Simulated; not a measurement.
**CHAlO (singlet): correlated methods under varied settings**

What do other methods and options give for CHAlO (singlet) at this geometry, and how long do they take?

Computed with an electronic-structure code, Gaussian basis. Level: the settings change from run to run.

17 further runs of the same task are left out: 7 that didn't finish, 10 set aside as unsound or not needed.

## (1) The geometry

The geometry is a PBE0/def2-TZVP stationary point (not a proven minimum).

4 atoms, charge 0, spin multiplicity 1.

Atoms are counted from 1 here; the program's logs count them from 0.

Bond lengths: Al1–C2 2.203 Å, Al1–H4 1.641 Å, C2–O3 1.130 Å. Angles: C2–Al1–H4 84.1°, Al1–C2–O3 160.0°.

## (2) CCSD(T) on UHF/cc-pVDZ

in.yaml

```yaml
crystal:
  periodic: [false, false, false]
  atoms:
    - {symbol: Al, position_ang: [0.000000, -0.113080, 1.406118]}
    - {symbol: C, position_ang: [0.000000, 0.189159, -0.775794]}
    - {symbol: O, position_ang: [0.000000, -0.047504, -1.881062]}
    - {symbol: H, position_ang: [0.000000, 1.527034, 1.462841]}
basis:
  gaussian: {orbitals: cc-pVDZ}
magnetization: {spin_polarized: true, initial_magnetization: 0}
correlation: {method: ccsd_t, electrons: valence}
accuracy: high
scf: {lower_state_search: light}
```

The run is started by

```console
> dft run in.yaml --threads 1 --pin off --events-out ev --progress --plain --max-ram 2393MiB
```

Output, shortened:

```text
Functional definition: HF
  name "HF"
  cite "Fock, Z. Phys. 61, 126 (1930) doi:10.1007/BF01340294"
  parent pbe
[...]
1057 factors; integrals over basis functions are off by at most 3.5e-9 eV
[...]
mean field -9665.27991480 eV, -355.1924855067 hartree, gradient 2.5e-8 eV, S^2 0.329729; 9 other end points of the search recorded, 0 dependent functions left out
determinant -9665.27991480 eV, -355.1924855067 hartree, with singles and doubles -9675.43071178 eV, -355.5655204155 hartree
determinant -9663.94980596 eV, -355.1436049087 hartree, with singles and doubles -9673.89604218 eV, -355.5091223480 hartree
determinant -9661.90970072 eV, -355.0686324238 hartree, with singles and doubles -9672.07721419 eV, -355.4422816521 hartree
determinant -9665.22696472 eV, -355.1905396272 hartree, with singles and doubles -9675.47983502 eV, -355.5673256613 hartree
7 core orbitals not correlated: weight in the atoms' cores, before any rotation towards them, 1.000 or more for the frozen orbitals, at most 0.000 for the correlated occupied ones
reference -9665.27991480 eV, -355.1924855067 hartree; 7, 7 occupied and 37, 37 virtual orbitals, 1057 factors
second order -9.40257201 eV of doubles, -0.00000000 eV of singles
cycle   1  -10.15617768 eV  change   -5.4e-3 eV  update   1.2e-2
[...]
cycle  26  -10.19116002 eV  change   -1.1e-9 eV  update  5.7e-10
perturbative correction -0.39268333 eV, -0.0144308461 hartree
Total energy: -9675.86375814 eV, -355.5814345757 hartree
```

It took 7 s on 1 thread of Intel Xeon 6975P-C, shared host.

From the report: ⟨S²⟩ of the determinant 0.330 (pure singlet: 0.00); correlation -10.5838 eV; T1 0.068; largest double amplitude 0.10.

## (3) CCSD on RHF/aug-cc-pVDZ

in.yaml

```yaml
crystal:
  periodic: [false, false, false]
  atoms:
    - {symbol: Al, position_ang: [0.000000, -0.113080, 1.406118]}
    - {symbol: C, position_ang: [0.000000, 0.189159, -0.775794]}
    - {symbol: O, position_ang: [0.000000, -0.047504, -1.881062]}
    - {symbol: H, position_ang: [0.000000, 1.527034, 1.462841]}
basis:
  gaussian: {orbitals: aug-cc-pVDZ}
magnetization: {spin_polarized: false}
correlation: {method: ccsd, electrons: outside_noble_gas}
output: {forces: true}
```

The command is unchanged.

Output, shortened:

```text
Functional definition: HF
  name "HF"
  cite "Fock, Z. Phys. 61, 126 (1930) doi:10.1007/BF01340294"
  parent pbe
[...]
815 factors; integrals over basis functions are off by at most 8.2e-4 eV
[...]
mean field -9665.37156922 eV, -355.1958537446 hartree, gradient 9.1e-7 eV, S^2 0.000000; 3 other end points of the search recorded, 0 dependent functions left out; unrestricted orbitals would lower it
7 core orbitals not correlated: weight in the atoms' cores, before any rotation towards them, 1.000 or more for the frozen orbitals, at most 0.000 for the correlated occupied ones
reference -9665.37156922 eV, -355.1958537446 hartree; 7, 7 occupied and 68, 68 virtual orbitals, 815 factors
second order -10.01697014 eV of doubles, -0.00000000 eV of singles
cycle   1  -10.08978719 eV  change   -7.3e-2 eV  update   1.2e-1
[...]
cycle  13  -10.66111481 eV  change   -2.2e-6 eV  update   1.9e-6
[...]
Total energy: -9676.03268403 eV, -355.5876424876 hartree
Atom 0 at     0.000000    -0.113080     1.406118 Å, force     0.000000    -0.180154     0.806381 eV/Å
Atom 1 at     0.000000     0.189159    -0.775794 Å, force     0.000000     0.286924     0.529206 eV/Å
Atom 2 at     0.000000    -0.047504    -1.881062 Å, force    -0.000000    -0.214187    -1.343056 eV/Å
Atom 3 at     0.000000     1.527034     1.462841 Å, force    -0.000000     0.107416     0.007468 eV/Å
Dipole moment:    -0.000000     0.010072    -0.320596 e Å
```

Run time: 5.5 s. Hardware: 1 thread of Intel Xeon 6975P-C, shared host; peak memory 0.29 GiB.

From the report: correlation -10.6611 eV; T1 0.020; largest double amplitude 0.07.

## (4) BCCD(T) on RHF/cc-pVDZ

Changes to in.yaml since step 3:

```diff
@@ -8,5 +8,5 @@
 basis:
-  gaussian: {orbitals: aug-cc-pVDZ}
+  gaussian: {orbitals: cc-pVDZ}
 magnetization: {spin_polarized: false}
-correlation: {method: ccsd, electrons: outside_noble_gas}
-output: {forces: true}
+correlation: {method: bccd_t, electrons: outside_noble_gas}
+scf: {lower_state_search: off}
```

The command is unchanged.

Output, shortened:

```text
Functional definition: HF
  name "HF"
  cite "Fock, Z. Phys. 61, 126 (1930) doi:10.1007/BF01340294"
  parent pbe
[...]
488 factors; integrals over basis functions are off by at most 9.2e-4 eV
[...]
mean field -9665.22689145 eV, -355.1905369346 hartree, gradient 1.4e-6 eV, S^2 0.000000; 0 other end points of the search recorded, 0 dependent functions left out
7 core orbitals not correlated: weight in the atoms' cores, before any rotation towards them, 1.000 or more for the frozen orbitals, at most 0.000 for the correlated occupied ones
reference -9665.22689145 eV, -355.1905369346 hartree; 7, 7 occupied and 37, 37 virtual orbitals, 488 factors
second order -9.60050408 eV of doubles, -0.00000000 eV of singles
cycle   1  -9.65937068 eV  change   -5.9e-2 eV  update   1.2e-1
[...]
cycle  12  -10.21239577 eV  change   -5.0e-6 eV  update   5.8e-6
perturbative correction -0.43349396 eV, -0.0159306091 hartree
Total energy: -9675.87278117 eV, -355.5817661660 hartree
Checks for a lower state left out: stability, starts, cluster_reference, orbital_swaps, neighbouring_geometries, increment
```

Run time: 0.54 s. Hardware: 1 thread of Intel Xeon 6975P-C, shared host.

From the report: correlation -10.6459 eV; largest double amplitude 0.09.

## (5) BCCD on RHF/cc-pVDZ

Changes to in.yaml since step 4:

```diff
@@ -10,3 +10,4 @@
 magnetization: {spin_polarized: false}
-correlation: {method: bccd_t, electrons: outside_noble_gas}
-scf: {lower_state_search: off}
+correlation: {method: bccd, electrons: outside_noble_gas}
+scf: {omitted_lower_state_checks: [cluster_reference]}
+output: {forces: true}
```

Same command.

Output, shortened:

```text
Functional definition: HF
  name "HF"
  cite "Fock, Z. Phys. 61, 126 (1930) doi:10.1007/BF01340294"
  parent pbe
[...]
488 factors; integrals over basis functions are off by at most 9.2e-4 eV
[...]
mean field -9665.22689145 eV, -355.1905369346 hartree, gradient 1.4e-6 eV, S^2 0.000000; 0 other end points of the search recorded, 0 dependent functions left out; unrestricted orbitals would lower it
7 core orbitals not correlated: weight in the atoms' cores, before any rotation towards them, 1.000 or more for the frozen orbitals, at most 0.000 for the correlated occupied ones
reference -9665.22689145 eV, -355.1905369346 hartree; 7, 7 occupied and 37, 37 virtual orbitals, 488 factors
second order -9.60050408 eV of doubles, -0.00000000 eV of singles
cycle   1  -9.65937069 eV  change   -5.9e-2 eV  update   1.2e-1
[...]
cycle  13  -10.21239006 eV  change    5.7e-6 eV  update   2.3e-6
[...]
Total energy: -9675.43928151 eV, -355.5658353471 hartree
Atom 0 at     0.000000    -0.113080     1.406118 Å, force     0.000000    -0.112152     0.834693 eV/Å
Atom 1 at     0.000000     0.189159    -0.775794 Å, force     0.000000     0.155680    -0.009339 eV/Å
Atom 2 at     0.000000    -0.047504    -1.881062 Å, force     0.000000    -0.091188    -0.837881 eV/Å
Atom 3 at     0.000000     1.527034     1.462841 Å, force    -0.000000     0.047661     0.012527 eV/Å
Dipole moment:    -0.000000     0.045266    -0.403324 e Å
Checks for a lower state left out: cluster_reference
```

Wall time 1.3 s (1 thread of Intel Xeon 6975P-C, shared host).

From the report: correlation -10.2124 eV; largest double amplitude 0.09.

## (6) CCSD(T) on UHF/6-31G*

in.yaml

```yaml
crystal:
  periodic: [false, false, false]
  atoms:
    - {symbol: Al, position_ang: [0.000000, -0.113080, 1.406118]}
    - {symbol: C, position_ang: [0.000000, 0.189159, -0.775794]}
    - {symbol: O, position_ang: [0.000000, -0.047504, -1.881062]}
    - {symbol: H, position_ang: [0.000000, 1.527034, 1.462841]}
basis:
  gaussian: {orbitals: "6-31G*"}
magnetization: {spin_polarized: true, initial_magnetization: 0}
correlation: {method: ccsd_t, electrons: all}
```

Launched as before.

Output, shortened:

```text
Functional definition: HF
  name "HF"
  cite "Fock, Z. Phys. 61, 126 (1930) doi:10.1007/BF01340294"
  parent pbe
[...]
469 factors; integrals over basis functions are off by at most 7.1e-4 eV
[...]
mean field -9664.57498783 eV, -355.1665799186 hartree, gradient 4.9e-6 eV, S^2 0.291866; 9 other end points of the search recorded, 0 dependent functions left out
determinant -9664.57498783 eV, -355.1665799186 hartree, with singles and doubles -9674.70967522 eV, -355.5390228105 hartree
determinant -9663.21076396 eV, -355.1164456160 hartree, with singles and doubles -9673.20003915 eV, -355.4835447081 hartree
determinant -9661.21751078 eV, -355.0431949128 hartree, with singles and doubles -9671.35638032 eV, -355.4157914958 hartree
determinant -9664.53505880 eV, -355.1651125538 hartree, with singles and doubles -9674.75354287 eV, -355.5406349170 hartree
reference -9664.57498783 eV, -355.1665799186 hartree; 14, 14 occupied and 37, 37 virtual orbitals, 469 factors
second order -9.50509091 eV of doubles, -0.00000000 eV of singles
cycle   1  -10.13996521 eV  change   -5.3e-3 eV  update   1.1e-2
[...]
cycle  10  -10.17098545 eV  change   -2.2e-6 eV  update   1.4e-5
perturbative correction -0.39374255 eV, -0.0144697720 hartree
Total energy: -9675.13971583 eV, -355.5548265116 hartree
```

Wall time 8 s (1 thread of Intel Xeon 6975P-C, shared host).

From the report: ⟨S²⟩ of the determinant 0.292 (pure singlet: 0.00); correlation -10.5647 eV; T1 0.046; largest double amplitude 0.09.

## (7) All runs side by side

Where basis and cores are those of an earlier RCCSDT(Q)/cc-pVDZ run (-9675.9343 eV), and the state is the same kind, the miss against it is given.

| level | correlated | functions | energy (eV) | from RCCSDT(Q) (meV) | time |
| --- | --- | --- | --- | --- | --- |
| CCSD(T) on UHF/cc-pVDZ | valence | 51 | -9675.8638 | 70.5 | 7 s |
| CCSD on RHF/aug-cc-pVDZ | outside noble gas | 82 | -9676.0327 |  | 5.5 s |
| BCCD(T) on RHF/cc-pVDZ | outside noble gas | 51 | -9675.8728 | 61.5 | 0.54 s |
| BCCD on RHF/cc-pVDZ | outside noble gas | 51 | -9675.4393 | 495.0 | 1.3 s |
| CCSD(T) on UHF/6-31G* | all | 51 | -9675.1397 |  | 8 s |

## (8) Results

```
quantity                           value
    runs                               5
quickest  BCCD(T) on RHF/cc-pVDZ, 0.54 s
 slowest      CCSD(T) on UHF/6-31G*, 8 s
```

Total energies in different bases, with other cores or another treatment of relativity can't be set against each other. CCSD(T) on UHF/6-31G* took 15 times as long as BCCD(T) on RHF/cc-pVDZ; the jobs differ in more than the method. Among the correlated runs with a miss given, it spans +62 to +495 meV.
